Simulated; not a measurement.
# C2H3Cl3: one species, many methods

How much do the methods differ for C2H3Cl3? The plan is to run it at one geometry with functionals of several rungs and with coupled cluster, and see how far each lands from CCSD(T) at the basis-set limit for the atomisation energy.

The runs use an electronic-structure code, Gaussian basis; functionals in def2-TZVPP, the program's frozen cores in correlated methods.

Levels to be run: LDA (SPW92), PBE-D4, revPBE-D4, BLYP-D4, r2SCAN-D4, B97M-V, PBE0-D4, B3LYP-D4, r2SCANh-D4, r2SCAN0-D4, HSE06-D4, BHLYP-D4, CAM-B3LYP-D4, LC-ωPBE, ωB97X-V, ωB97M-V, B2PLYP, PBE-QIDH; CCSD(T)/def2-SVP; CCSD(T)/def2-TZVPP; MP2/def2-QZVPP; extrapolation to the limit; RPA on PBE.

### 1 The relaxed structure

An earlier PBE0-D4 in a triple-zeta def2 set relaxation fixed the geometry.

8 atoms, charge 0, spin multiplicity 1.

Atoms are counted from 1 here; the program's logs count them from 0.

Bond lengths: Cl1–C2 1.772 Å, C2–C3 1.510 Å, C2–H6 1.089 Å, C2–H7 1.089 Å, C3–Cl4 1.765 Å, C3–Cl5 1.776 Å, C3–H8 1.087 Å. Angles: Cl1–C2–C3 111.2°, Cl1–C2–H6 107.7°, Cl1–C2–H7 108.5°, C3–C2–H6 109.1°, C3–C2–H7 110.4°, H6–C2–H7 109.9°, C2–C3–Cl4 111.9°, C2–C3–Cl5 108.0°, C2–C3–H8 111.7°, Cl4–C3–Cl5 110.9°, Cl4–C3–H8 107.2°, Cl5–C3–H8 107.1°.

### 2 LDA

This LDA is Slater exchange with PW92 correlation.

Input file in.yaml:

```yaml
crystal:
  periodic: [false, false, false]
  atoms:
    - {symbol: Cl, position_ang: [-1.676151, -1.046986, 0.874770]}
    - {symbol: C, position_ang: [-0.760203, 0.199803, 0.011567]}
    - {symbol: C, position_ang: [0.694440, -0.183744, -0.121577]}
    - {symbol: Cl, position_ang: [1.509780, -0.230195, 1.442576]}
    - {symbol: Cl, position_ang: [1.472642, 0.987944, -1.205528]}
    - {symbol: H, position_ang: [-1.194325, 0.300026, -0.982129]}
    - {symbol: H, position_ang: [-0.857602, 1.138680, 0.554106]}
    - {symbol: H, position_ang: [0.811409, -1.165528, -0.573786]}
basis:
  gaussian: {orbitals: def2-TZVPP}
hamiltonian: {xc: lda}
output: {orbitals: {seedname: orbitals}}
```

Launch:

```sh
> dft run in.yaml --threads 4 --pin off --events-out ev --progress --plain --max-ram 10444MiB
```

The runs that follow: PBE-D4 (GGA); revPBE-D4 (GGA); BLYP-D4 (GGA); r2SCAN-D4 (meta-GGA); B97M-V (meta-GGA); PBE0-D4 (hybrid); B3LYP-D4 (hybrid); r2SCANh-D4 (hybrid); r2SCAN0-D4 (hybrid); HSE06-D4 (hybrid); BHLYP-D4 (hybrid); CAM-B3LYP-D4 (range-separated); LC-ωPBE (range-separated); ωB97X-V (range-separated); ωB97M-V (range-separated); B2PLYP (double hybrid); PBE-QIDH (double hybrid); CCSD(T) in def2-SVP; CCSD(T) in def2-TZVPP; MP2 in def2-QZVPP; RPA on PBE orbitals.

Q: Predict the results of all the runs planned. Wanted: atomisation energy, CCSD(T)/CBS; farthest beyond LDA; mean size of error, GGA; mean size of error, meta-GGA; mean size of error, hybrid; mean size of error, range-separated; mean size of error, double hybrid; gap, smallest and largest; T1 diagnostic.

The runs gave:

| quantity | value |
| --- | --- |
| atomisation energy, CCSD(T)/CBS | 645.7 kcal/mol |
| functionals within 3.2 kcal/mol (0.5 %) | r2SCANh-D4, ωB97X-V, PBE-QIDH |
| farthest beyond LDA | BHLYP-D4 (-27.7 kcal/mol) |
| mean size of error, GGA | 11.3 kcal/mol |
| mean size of error, meta-GGA | 3.9 kcal/mol |
| mean size of error, hybrid | 10.0 kcal/mol |
| mean size of error, range-separated | 3.6 kcal/mol |
| mean size of error, double hybrid | 7.0 kcal/mol |
| gap, smallest and largest | 5.93 eV (LDA (SPW92)), 13.90 eV (LC-ωPBE) |
| T1 diagnostic | 0.0091 |
| triples share of the correlation energy | 4.3 % |

In words: LDA overbinds by 113.5 kcal/mol (18 %). PBE-D4 misses by +22.6 kcal/mol. Double hybrids carry the basis error of their MP2 part in triple zeta, and no dispersion term here, so their miss is partly the set-up's. Taken by rung, range-separated functionals do best (3.6 kcal/mol on average) and GGA ones worst beyond LDA (11.3 kcal/mol). The gap between the best rungs is small, so their order is not settled. Misses under about 3.2 kcal/mol are within the doubt on the reference itself, which lacks core-valence correlation, relativity and higher excitations. Hartree-Fock recovers 71 % of the binding; the rest is correlation. CCSD(T) in def2-SVP is off by -40.8 kcal/mol, which most functionals beat. The gap grows from 5.9 to 13.9 eV across the functionals, mostly with the share of exact exchange. Against the measured enthalpy of formation, CCSD(T)/CBS is off by -0.5 kcal/mol and PBE-D4 by -23.1 kcal/mol. Left out at every level are anharmonicity, which would lower the calculated values a little, and the spin-orbit lowering of the Cl, C atoms, which would raise them by several kJ/mol an atom or more for Cl, Br and I; core-valence correlation, missing in the reference, would lower it.

**Sources of the measured values.**

CRC Handbook of Chemistry and Physics reports, for the gas of C2H3Cl3 at 298.15 K: enthalpy of formation -151.3 kJ/mol.

Run times: 23 of the runs behind this (inputs of 8 atoms) took 2.7 s to 2.1 min of wall time each (median 6.5 s), on 4 threads of Arm Neoverse V1. For example: BLYP-D4/def2-TZVPP single point, 2.9 s; CCSD(T)/def2-SVP single point, 3.5 s; CAM-B3LYP-D4/def2-TZVPP single point, 5.5 s; r2SCAN0-D4/def2-TZVPP single point, 7 s; wB97M-V/def2-TZVPP single point, 15 s; PBE0-D4/def2-TZVP vibrational analysis, 2.1 min. The times give a sense of scale, and aren't a controlled comparison. The hosts were shared, so the times are rough. The program was a development build.
